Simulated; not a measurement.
**CHAl (triplet): correlated methods under varied settings at a displaced geometry (v1)**

Aim: run CHAl (triplet) at one geometry under a spread of methods and options, and see what each costs and gives.

Computed with an electronic-structure code, Gaussian basis. Level: the settings change from run to run.

22 further runs of the same task are left out: 4 that didn't finish, 18 set aside as unsound or not needed.

## (1) What is computed

The geometry is a PBE0/def2-TZVP stationary point (not a proven minimum) with its atoms shifted at random (size 0.040 Å).

3 atoms, charge 0, spin multiplicity 3.

Atoms are counted from 1 here; the program's logs count them from 0.

Bond lengths: Al1–C2 1.927 Å, Al1–H3 1.548 Å. Angles: C2–Al1–H3 177.9°.

## (2) NEVPT2(4,8)/6-31G

The input, in.yaml:

```yaml
crystal:
  periodic: [false, false, false]
  atoms:
    - {symbol: Al, position_ang: [-0.015433, -0.009008, 0.126740]}
    - {symbol: C, position_ang: [-0.016266, -0.025151, -1.800613]}
    - {symbol: H, position_ang: [0.031698, 0.034159, 1.673873]}
basis:
  gaussian: {orbitals: 6-31G}
magnetization: {spin_polarized: false, initial_magnetization: 2}
correlation: {method: sc_nevpt2, electrons: valence, active_space: {window: {electrons: 4, orbitals: 8}}}
```

On the command line:

```sh
> dft run in.yaml --threads 1 --pin off --events-out ev --progress --plain --max-ram 2393MiB
```

The program printed:

```text
Functional definition: HF
  name "HF"
  cite "Fock, Z. Phys. 61, 126 (1930) doi:10.1007/BF01340294"
  parent pbe
  exchange = exact_x
  correlation = 0
297 factors; integrals over basis functions are off by at most 1.3e-4 eV
mean field evaluation 1: about -7621.7985 eV, gradient 1.1e1 eV
mean field evaluation 2: about -7621.8003 eV, gradient 1.1e1 eV
mean field evaluation 4: about -7622.2969 eV, gradient 3.5e0 eV
mean field evaluation 8: about -7622.3509 eV, gradient 1.4e-1 eV
mean field evaluation 16: about -7621.4805 eV, gradient 2.8e0 eV
mean field evaluation 32: about -7622.3515 eV, gradient 6.2e-2 eV
mean field evaluation 64: about -7622.1681 eV, gradient 4.7e0 eV
mean field -7622.35152438 eV, -280.1162519057 hartree, gradient 2.1e-6 eV, S^2 2.000000; 8 other end points of the search recorded, 0 dependent functions left out
reference -7622.35152438 eV, -280.1162519057 hartree; 11, 9 occupied and 13, 15 virtual orbitals, 297 factors
state -7623.90272212 eV, -280.1732573709 hartree
state -7623.90272212 eV, -280.1732573709 hartree; corrected -7625.11628883 eV, -280.2178551251 hartree
Total energy: -7625.11628883 eV, -280.2178551251 hartree
```

It took 4.2 s on 1 thread of Arm Neoverse V1, shared host.

From the report: 784 determinants; active occupations 1.92, 0.97, 0.97, 0.07, 0.03, 0.03, 0.00, 0.00.

## (3) CCSDT on UHF/6-31G

The input, in.yaml:

```yaml
crystal:
  periodic: [false, false, false]
  atoms:
    - {symbol: Al, position_ang: [-0.015433, -0.009008, 0.126740]}
    - {symbol: C, position_ang: [-0.016266, -0.025151, -1.800613]}
    - {symbol: H, position_ang: [0.031698, 0.034159, 1.673873]}
basis:
  gaussian: {orbitals: 6-31G}
magnetization: {spin_polarized: true, initial_magnetization: 2}
correlation: {method: ccsdt, electrons: outside_noble_gas}
scf: {lower_state_search: full}
```

The command is unchanged.

The program printed, shortened:

```text
Functional definition: HF
  name "HF"
  cite "Fock, Z. Phys. 61, 126 (1930) doi:10.1007/BF01340294"
  parent pbe
[...]
500 factors; integrals over basis functions are off by at most 1.2e-7 eV
[...]
mean field -7622.68563030 eV, -280.1285300715 hartree, gradient 2.9e-6 eV, S^2 2.735007; 22 other end points of the search recorded, 0 dependent functions left out
determinant -7622.68563030 eV, -280.1285300715 hartree, with singles and doubles -7625.23489739 eV, -280.2222139092 hartree
determinant -7622.67042270 eV, -280.1279712027 hartree, with singles and doubles -7625.21289518 eV, -280.2214053431 hartree
determinant -7622.36044317 eV, -280.1165796650 hartree, with singles and doubles -7625.46511091 eV, -280.2306741000 hartree
determinant -7620.05370340 eV, -280.0318085421 hartree, with singles and doubles -7622.51256294 eV, -280.1221699634 hartree
determinant -7620.02953259 eV, -280.0309202810 hartree, with singles and doubles -7622.46790019 eV, -280.1205286378 hartree
determinant -7622.68563030 eV, -280.1285300715 hartree, with singles and doubles -7625.25291672 eV, -280.2228761076 hartree
determinant -7622.67042270 eV, -280.1279712027 hartree, with singles and doubles -7625.26303413 eV, -280.2232479154 hartree
determinant -7622.36044317 eV, -280.1165796650 hartree, with singles and doubles -7625.55591862 eV, -280.2340112219 hartree
6 core orbitals not correlated: weight in the atoms' cores, before any rotation towards them, 1.000 or more for the frozen orbitals, at most 0.000 for the correlated occupied ones
reference -7622.36044317 eV, -280.1165796650 hartree; 5, 3 occupied and 13, 15 virtual orbitals, 500 factors
second order -2.12218428 eV of doubles, -0.00000000 eV of singles
cycle   1  -2.50127001 eV  change   -3.8e-1 eV  update   1.1e-1
[...]
cycle  37  -3.38882522 eV  change    1.6e-7 eV  update   1.0e-7
Total energy: -7625.74926839 eV, -280.2411166948 hartree
```

Run time: 7 s. Hardware: 1 thread of Arm Neoverse V1, shared host.

From the report: ⟨S²⟩ of the determinant 2.313 (pure triplet: 2.00); correlation -3.3888 eV; T1 0.184; largest double amplitude 0.10.

## (4) CCSD(T) on ROHF/def2-SVPD

The input, in.yaml:

```yaml
crystal:
  periodic: [false, false, false]
  atoms:
    - {symbol: Al, position_ang: [-0.015433, -0.009008, 0.126740]}
    - {symbol: C, position_ang: [-0.016266, -0.025151, -1.800613]}
    - {symbol: H, position_ang: [0.031698, 0.034159, 1.673873]}
basis:
  gaussian: {orbitals: def2-SVPD}
magnetization: {spin_polarized: false, initial_magnetization: 2}
correlation: {method: ccsd_t, electrons: all}
output: {forces: true}
```

Same command.

The program printed, shortened:

```text
Functional definition: HF
  name "HF"
  cite "Fock, Z. Phys. 61, 126 (1930) doi:10.1007/BF01340294"
  parent pbe
[...]
493 factors; integrals over basis functions are off by at most 9.1e-4 eV
[...]
mean field -7620.74399303 eV, -280.0571762182 hartree, gradient 1.9e-6 eV, S^2 2.000000; 12 other end points of the search recorded, 0 dependent functions left out
[...]
determinant -7620.74399303 eV, -280.0571762182 hartree, with singles and doubles -7626.05320591 eV, -280.2522861925 hartree
determinant -7619.83450474 eV, -280.0237531398 hartree, with singles and doubles -7625.30784867 eV, -280.2248948193 hartree
determinant -7619.83371979 eV, -280.0237242936 hartree, with singles and doubles -7625.30681372 eV, -280.2248567856 hartree
determinant -7617.90269416 eV, -279.9527604106 hartree, with singles and doubles -7622.80579808 eV, -280.1329461562 hartree
[...]
determinant -7617.78700652 eV, -279.9485089681 hartree, with singles and doubles -7622.81895284 eV, -280.1334295845 hartree
determinant -7617.76683687 eV, -279.9477677473 hartree, with singles and doubles -7622.80227204 eV, -280.1328165764 hartree
reference -7620.74399303 eV, -280.0571762182 hartree; 11, 9 occupied and 41, 43 virtual orbitals, 493 factors
second order -4.48436548 eV of doubles, -0.06108114 eV of singles
cycle   1  -5.30958561 eV  change   -3.7e-4 eV  update   1.4e-3
[...]
cycle  16  -5.31020543 eV  change    4.1e-8 eV  update   3.9e-7
perturbative correction -0.25947899 eV, -0.0095356772 hartree
[...]
Total energy: -7626.31367746 eV, -280.2618583456 hartree
Atom 0 at    -0.015433    -0.009008     0.126740 Å, force    -0.064001    -0.046124    -0.557428 eV/Å
Atom 1 at    -0.016266    -0.025151    -1.800613 Å, force     0.019474     0.011803    -0.106022 eV/Å
Atom 2 at     0.031698     0.034159     1.673873 Å, force     0.044527     0.034321     0.663451 eV/Å
Dipole moment:     0.000707     0.006694     0.770232 e Å
```

It took 31 s on 1 thread of Arm Neoverse V1, shared host; peak memory 0.27 GiB.

From the report: correlation -5.5697 eV; T1 0.022; largest double amplitude 0.04.

## (5) CCSDT/6-31G

The input, in.yaml:

```yaml
crystal:
  periodic: [false, false, false]
  atoms:
    - {symbol: Al, position_ang: [-0.015433, -0.009008, 0.126740]}
    - {symbol: C, position_ang: [-0.016266, -0.025151, -1.800613]}
    - {symbol: H, position_ang: [0.031698, 0.034159, 1.673873]}
basis:
  gaussian: {orbitals: 6-31G, point_charges: [{charge: -0.50, position_ang: [4.948, -0.064, -0.225]}]}
magnetization: {spin_polarized: true, initial_magnetization: 2}
hamiltonian: {xc: {name: PBE}}
correlation: {method: ccsdt, electrons: all}
output: {forces: true}
```

The command is unchanged.

The program printed, shortened:

```text
Functional definition: PBE
  name "PBE"
  cite "Perdew, Burke & Ernzerhof, Phys. Rev. Lett. 77, 3865 (1996) doi:10.1103/PhysRevLett.77.3865"
  parent pbe
[...]
500 factors; integrals over basis functions are off by at most 1.2e-7 eV
[...]
mean field -7637.84221286 eV, -280.6855242072 hartree, gradient 2.2e-6 eV, S^2 2.002883; 4 other end points of the search recorded, 0 dependent functions left out
reference -7621.94605719 eV, -280.1013512610 hartree; 11, 9 occupied and 13, 15 virtual orbitals, 500 factors
second order -3.16087372 eV of doubles, -0.41319738 eV of singles
cycle   1  -3.48436316 eV  change    7.1e-2 eV  update   1.2e-1
[...]
cycle  40  -3.98374055 eV  change   -8.0e-8 eV  update   5.3e-7
[...]
Total energy: -7625.92979773 eV, -280.2477510259 hartree
Atom 0 at    -0.015433    -0.009008     0.126740 Å, force    -0.220547    -0.147295    -0.058758 eV/Å
Atom 1 at    -0.016266    -0.025151    -1.800613 Å, force     0.059760     0.043592    -1.262137 eV/Å
Atom 2 at     0.031698     0.034159     1.673873 Å, force     0.208001     0.102532     1.288364 eV/Å
Dipole moment:     0.108362     0.012391     0.584646 e Å
```

Wall time 99 s (1 thread of Arm Neoverse V1, shared host); peak memory 0.68 GiB.

From the report: ⟨S²⟩ of the determinant 2.003 (pure triplet: 2.00); correlation -3.9837 eV; T1 0.022; largest double amplitude 0.09. The orbitals are Kohn-Sham ones, so correlation energy and T1 don't compare with those on Hartree-Fock orbitals.

## (6) All runs side by side

Where basis and cores are those of an earlier FCI/6-31G run (-7625.7581 eV), and the state is the same kind, the miss against it is given.

| level | correlated | functions | energy (eV) | from FCI (meV) | time |
| --- | --- | --- | --- | --- | --- |
| NEVPT2(4,8)/6-31G | valence | 24 | -7625.1163 |  | 4.2 s |
| CCSDT on UHF/6-31G | outside noble gas | 24 | -7625.7493 | 8.8 | 7 s |
| CCSD(T) on ROHF/def2-SVPD | all | 52 | -7626.3137 |  | 31 s |
| CCSDT/6-31G (beside a point charge, on PBE orbitals) | all | 24 | -7625.9298 |  | 99 s |

## (7) What came out

| quantity | value |
| --- | --- |
| runs | 4 |
| quickest | NEVPT2(4,8)/6-31G, 4.2 s |
| slowest | CCSDT/6-31G (beside a point charge, on PBE orbitals), 99 s |

What this shows: Total energies in different bases, with other cores or another treatment of relativity can't be set against each other. CCSDT/6-31G (beside a point charge, on PBE orbitals) took 23 times as long as NEVPT2(4,8)/6-31G; the jobs differ in more than the method.
